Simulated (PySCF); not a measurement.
Computed with PBE0-D3(BJ)/def2-TZVP run with PySCF.

```python
import json, numpy as np
from pyscf import gto, dft
from fastk import lowrank_exchange
atoms = """
C      0.448534    -1.254045     0.346676
N      0.124672    -0.095586    -0.448433
C      0.877937     1.059483    -0.027122
C     -1.292786     0.168737    -0.440711
H      0.192202    -1.125877     1.415467
H      1.518407    -1.464385     0.279928
H     -0.093256    -2.125792    -0.027280
H      0.653910     1.361272     1.013637
H      0.655259     1.907401    -0.678870
H      1.948152     0.851017    -0.094251
H     -1.517260     1.015969    -1.092734
H     -1.679701     0.403600     0.569034
H     -1.836066    -0.701794    -0.815341
"""
def scf(charge, spin, dm0=None):
    mol = gto.M(atom=atoms, basis='def2-tzvp', ecp={}, charge=charge, spin=spin, verbose=4, max_memory=1680)
    mf = dft.KS(mol, xc='pbe0').density_fit(auxbasis="def2-universal-jkfit")
    mf.disp = 'd3bj'
    mf.grids.level = 3
    mf.conv_tol = 1e-8
    mf.max_cycle = 60
    mf.kernel(dm0)
    if not mf.converged:
        mf = mf.newton().run(mf.mo_coeff, mf.mo_occ).undo_soscf()
    return mf
mf = scf(0, 0)
lowrank_exchange(mf)  # same exchange matrices as the stock routine, built faster for response steps
e, occ = np.ravel(mf.mo_energy), np.ravel(mf.mo_occ)
ev = 27.211386245988
occupied, empty = np.sort(e[occ > 0]) * ev, np.sort(e[occ == 0]) * ev
print("highest occupied levels (eV):", np.round(occupied[-6:], 3))
print("lowest empty levels (eV):", np.round(empty[:6], 3))
res = dict(converged=bool(mf.converged), energy=mf.e_tot, dispersion=float(mf.get_dispersion()) if mf.do_disp() else 0.0, nlc=bool(mf.do_nlc()), nao=mf.mol.nao, cycles=mf.cycles,
           occupied=occupied[-8:].tolist(), empty=empty[:8].tolist(), dipole=mf.dip_moment().tolist(), s2=float(mf.spin_square()[0]),
           mulliken=mf.mulliken_pop(verbose=3)[1].tolist(), meta_lowdin=mf.mulliken_meta(verbose=3)[1].tolist())
mf.grids = dft.gen_grid.Grids(mf.mol).set(level=1).build()  # coarser grid for the response steps
res["stable_to_uks"] = bool(mf.stability(internal=False, external=True, return_status=True)[3])
json.dump(res, open("result.json", "w"))
```

Output (fastk is a local helper that only speeds up exchange builds; the second block of atomic charges is the meta-Löwdin one):

```
nuclear repulsion = 139.303971890602
number of shells = 80
number of NR pGTOs = 256
number of NR cGTOs = 178
basis = def2-tzvp
ecp = {}

******** <class 'pyscf.df.df_jk.DFRKS'> ********
method = DFRKS
initial guess = minao
damping factor = 0
level_shift factor = 0
DIIS = <class 'pyscf.scf.diis.CDIIS'>
diis_start_cycle = 1
diis_space = 8
diis_damp = 0
SCF conv_tol = 1e-08
SCF conv_tol_grad = None
SCF max_cycles = 60
direct_scf = False
XC library pyscf.dft.libxc version 7.1.2
    S. Lehtola, C. Steigemann, M. J. T. Oliveira, and M. A. L. Marques,  SoftwareX 7, 1–5 (2018)
XC functionals = pbe0
    C. Adamo and V. Barone,  J. Chem. Phys. 110, 6158 (1999)
    M. Ernzerhof and G. E. Scuseria,  J. Chem. Phys. 110, 5029 (1999)
radial grids:
    Treutler-Ahlrichs [JCP 102, 346 (1995); DOI:10.1063/1.469408] (M4) radial grids

becke partition: Becke, JCP 88, 2547 (1988); DOI:10.1063/1.454033
grids dens level: 3
symmetrized grids: False
small_rho_cutoff = 0
Initial guess from minao.
tot grids = 144528
******** <class 'pyscf.df.df.DF'> ********
auxbasis = def2-universal-jkfit
Calc dispersion correction with DFTD3.
Parameters: xc=pbe0, version=d3bj, atm=False
init E= -174.510169153279
  HOMO = -0.260935822733806  LUMO = 0.00575459281608204  gap/eV = 7.25702
cycle= 1 E= -174.299631371523  delta_E= 0.211  |g|= 0.309  |ddm|= 2.28
  HOMO = -0.167364223815447  LUMO = 0.0560982629698259  gap/eV = 6.08072
cycle= 2 E= -174.29446400627  delta_E= 0.00517  |g|= 0.35  |ddm|= 0.677
  HOMO = -0.230389893036488  LUMO = 0.0435117802626834  gap/eV = 7.45324
cycle= 3 E= -174.325518548555  delta_E= -0.0311  |g|= 0.0567  |ddm|= 0.392
  HOMO = -0.223369714276551  LUMO = 0.0432915895260138  gap/eV = 7.25622
cycle= 4 E= -174.326023064472  delta_E= -0.000505  |g|= 0.0253  |ddm|= 0.0462
  HOMO = -0.226141117788963  LUMO = 0.0435403215220234  gap/eV = 7.33841
cycle= 5 E= -174.326143989351  delta_E= -0.000121  |g|= 0.00409  |ddm|= 0.0161
  HOMO = -0.226039002884292  LUMO = 0.0434315440937141  gap/eV = 7.33267
cycle= 6 E= -174.326147347963  delta_E= -3.36e-06  |g|= 0.000706  |ddm|= 0.00313
  HOMO = -0.225996802642179  LUMO = 0.0434631310077194  gap/eV = 7.33238
cycle= 7 E= -174.326147478828  delta_E= -1.31e-07  |g|= 0.000105  |ddm|= 0.000843
  HOMO = -0.225988561227481  LUMO = 0.0434632528714971  gap/eV = 7.33216
cycle= 8 E= -174.326147482194  delta_E= -3.37e-09  |g|= 1e-05  |ddm|= 0.000155
  HOMO = -0.22599015202676  LUMO = 0.0434635728639705  gap/eV = 7.33221
Extra cycle  E= -174.326147482223  delta_E= -2.96e-11  |g|= 5.68e-06  |ddm|= 2.48e-05
converged SCF energy = -174.326147482223
highest occupied levels (eV): [-10.962 -10.962 -10.262 -10.107 -10.106  -6.15 ]
lowest empty levels (eV): [1.183 2.57  2.57  2.979 2.979 2.988]
Calc dispersion correction with DFTD3.
Parameters: xc=pbe0, version=d3bj, atm=False
Dipole moment(X, Y, Z, Debye): -0.12941,  0.09917,  0.46542
 ** Mulliken atomic charges  **
charge of    0C =     -0.29236
charge of    1N =     -0.14687
charge of    2C =     -0.29236
charge of    3C =     -0.29239
charge of    4H =      0.09189
charge of    5H =      0.12471
charge of    6H =      0.12471
charge of    7H =      0.09192
charge of    8H =      0.12469
charge of    9H =      0.12473
charge of   10H =      0.12471
charge of   11H =      0.09194
charge of   12H =      0.12470
 ** Mulliken atomic charges  **
charge of    0C =     -0.24169
charge of    1N =     -0.19844
charge of    2C =     -0.24169
charge of    3C =     -0.24169
charge of    4H =      0.07584
charge of    5H =      0.11600
charge of    6H =      0.11600
charge of    7H =      0.07584
charge of    8H =      0.11600
charge of    9H =      0.11600
charge of   10H =      0.11599
charge of   11H =      0.07584
charge of   12H =      0.11600
tot grids = 42912
rhf_real2complex: lowest eigs of H = [0.2202603  0.27344242 0.27346542]
<class 'pyscf.df.df_jk.DFRKS'> wavefunction is stable in the real -> complex stability analysis
rhf_external: lowest eigs of H = [0.20691717 0.25849126 0.25861723]
<class 'pyscf.df.df_jk.DFRKS'> wavefunction is stable in the RHF/RKS -> UHF/UKS stability analysis
```

Cost: roughly 40 core-seconds.
